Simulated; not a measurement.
Question: MgSe (rock salt, Fm-3m) is relaxed with PBE in a plane-wave PAW code. What lattice parameters of the conventional cell result?

Answer: a = 5.508 Å.

Question: Is it a metal or does it have a gap at this level?

Answer: A gap of 1.77 eV, indirect.

Measured, for comparison: a (Å) 5.460 [room temperature; as given in M J Lucero, T M Henderson, G E Scuseria, Journal of Physics Condensed Matter (2012), arXiv:1111.4515] against 5.508. The calculation is for a static lattice.

The cell was relaxed with PBE under the symmetry of its start. Spin–orbit coupling is left out wherever it is not named.

Potentials: the later of the program's two PAW sets.
